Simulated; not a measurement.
Cubic perovskite BaSnO3, treated with LDA (PAW).

Run with plane-wave cutoff 520 eV, 8×8×8 k mesh, Fermi–Dirac smearing 0.01 eV, scalar-relativistic PAW data made under PBE.

Response to compression and expansion:

```json
[
 {"V (Å³/atom)": "12.797", "P (GPa)": "11.89", "direct gap at Γ (eV)": "2.411", "smallest gap on the k mesh (eV)": "1.971"},
 {"V (Å³/atom)": "13.070", "P (GPa)": "7.46", "direct gap at Γ (eV)": "2.133", "smallest gap on the k mesh (eV)": "1.679"},
 {"V (Å³/atom)": "13.342", "P (GPa)": "3.50", "direct gap at Γ (eV)": "1.867", "smallest gap on the k mesh (eV)": "1.401"},
 {"V (Å³/atom)": "13.614", "P (GPa)": "-0.01", "direct gap at Γ (eV)": "1.613", "smallest gap on the k mesh (eV)": "1.136"},
 {"V (Å³/atom)": "13.887", "P (GPa)": "-3.14", "direct gap at Γ (eV)": "1.370", "smallest gap on the k mesh (eV)": "0.884"},
 {"V (Å³/atom)": "14.159", "P (GPa)": "-5.92", "direct gap at Γ (eV)": "1.137", "smallest gap on the k mesh (eV)": "0.644"},
 {"V (Å³/atom)": "14.431", "P (GPa)": "-8.38", "direct gap at Γ (eV)": "0.914", "smallest gap on the k mesh (eV)": "0.415"}
]
```

The fundamental gap (1.14 eV at the equilibrium volume, with added k points) lies elsewhere than Γ–Γ.

Measured, for comparison: band gap 2.95 eV (temperature not stated, no zero-point or thermal correction, indirect, from the absorption edge of a single crystal; as tabulated in Kim et al. (2012), arXiv:1207.0764).

The cell was held cubic at every volume, with the atoms on their ideal perovskite sites; distorted structures were not tried.

Spin–orbit coupling is not included.
